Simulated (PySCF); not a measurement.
**Computed and published core binding energies of `O=CO`**

The experiment to reproduce (core binding energies): C 1s of C2 295.75 eV [2]; C 1s of C2 295.75 eV [3]; O 1s of O1 539.02 eV [2]; O 1s of O1 539.02 eV [3]; O 1s of O3 540.69 eV [2]; O 1s of O3 540.69 eV [3]. Sources and the comparison follow the method.

CH2O2.
Geometry (GFN2-xTB, Å), atoms numbered from 1 in this order:
```
atom  x, y, z in Å
O1    -0.6588    1.1265   -0.5544
C2    -0.4135    0.0254   -0.1671
O3     0.7823   -0.5386   -0.1587
H4    -1.1554   -0.6783    0.2399
H5     1.4540    0.0679   -0.5152
```

Method: delta-SCF UKS SCAN, pcX-2 on the ionised atom, pcseg-1 elsewhere, spin-free X2C (PySCF). Each binding energy is the total energy of the core-ionised species, with the hole localised on one atom, minus that of the ground state; both are solved self-consistently, so orbital relaxation is included.

```json
{"atom": "C2", "environment": "carboxylic acid carbon", "level": "C 1s", "this calculation (eV)": "295.63", "reference (eV)": "295.68", "difference (eV)": "-0.05", "source": "[1]"}
{"atom": "C2", "environment": "carboxylic acid carbon", "level": "C 1s", "this calculation (eV)": "295.63", "reference (eV)": "295.75", "difference (eV)": "-0.12", "source": "[2]"}
{"atom": "C2", "environment": "carboxylic acid carbon", "level": "C 1s", "this calculation (eV)": "295.63", "reference (eV)": "295.75", "difference (eV)": "-0.12", "source": "[3]"}
{"atom": "C2", "environment": "carboxylic acid carbon", "level": "C 1s", "this calculation (eV)": "295.63", "reference (eV)": "296.93", "difference (eV)": "-1.30", "source": "[4]"}
{"atom": "O1", "environment": "acid carbonyl oxygen", "level": "O 1s", "this calculation (eV)": "538.67", "reference (eV)": "538.87", "difference (eV)": "-0.20", "source": "[1]"}
{"atom": "O1", "environment": "acid carbonyl oxygen", "level": "O 1s", "this calculation (eV)": "538.67", "reference (eV)": "539.02", "difference (eV)": "-0.35", "source": "[2]"}
{"atom": "O1", "environment": "acid carbonyl oxygen", "level": "O 1s", "this calculation (eV)": "538.67", "reference (eV)": "539.02", "difference (eV)": "-0.35", "source": "[3]"}
{"atom": "O1", "environment": "acid carbonyl oxygen", "level": "O 1s", "this calculation (eV)": "538.67", "reference (eV)": "540.81", "difference (eV)": "-2.14", "source": "[4]"}
{"atom": "O3", "environment": "acid hydroxyl oxygen", "level": "O 1s", "this calculation (eV)": "540.78", "reference (eV)": "540.68", "difference (eV)": "+0.10", "source": "[1]"}
{"atom": "O3", "environment": "acid hydroxyl oxygen", "level": "O 1s", "this calculation (eV)": "540.78", "reference (eV)": "540.69", "difference (eV)": "+0.09", "source": "[2]"}
{"atom": "O3", "environment": "acid hydroxyl oxygen", "level": "O 1s", "this calculation (eV)": "540.78", "reference (eV)": "540.69", "difference (eV)": "+0.09", "source": "[3]"}
{"atom": "O3", "environment": "acid hydroxyl oxygen", "level": "O 1s", "this calculation (eV)": "540.78", "reference (eV)": "542.52", "difference (eV)": "-1.74", "source": "[4]"}
```

[1] computed, CVS-FCI/ACVTZ, gas; Reference energies for non-relativistic core ionization potentials, arXiv:2604.05920 Note: vertical, non-relativistic; basis ACVTZ (aug-cc-pCVXZ family as the paper defines it).
[2] measured, gas; CORE65 (Golze, Keller, Rinke, J. Phys. Chem. Lett. 2020, 11, 1840), as tabulated in Jana, Herbert, J. Chem. Phys. 2023, 158, 094111, SI
[3] measured, gas; Reference energies for non-relativistic core ionization potentials, arXiv:2604.05920
[4] computed, CVS-FCI/ACVDZ, gas; Reference energies for non-relativistic core ionization potentials, arXiv:2604.05920 Note: vertical, non-relativistic; basis ACVDZ (aug-cc-pCVXZ family as the paper defines it).

How far is it from the measured entries?

Over the 3 different measured values (3 distinct lines) the mean signed difference is -0.13 eV, the mean unsigned one 0.19 eV and the largest 0.35 eV; the computed references in the table aren't counted. The calculation is vertical and has no vibrational structure, and measured positions depend on the energy calibration.

The listed O 1s values span 2.11 eV, from O1 (bonded to C (double bond)) to O3 (bonded to C and H). Summing the Pauling electronegativity differences to the bonded atoms, each weighted by its formal bond order, gives -1.78 for the lowest site and -2.13 for the highest; the largest sum, -1.78, belongs to O1, 2.11 eV below the top. The smallest sum, -2.13, belongs to O3, 2.11 eV above the lowest.

Geometry: GFN2-xTB, one conformer, isolated molecule.

Timing: the PySCF run behind this (5 atoms in its input) took 4.8 s on one thread (processor not recorded).
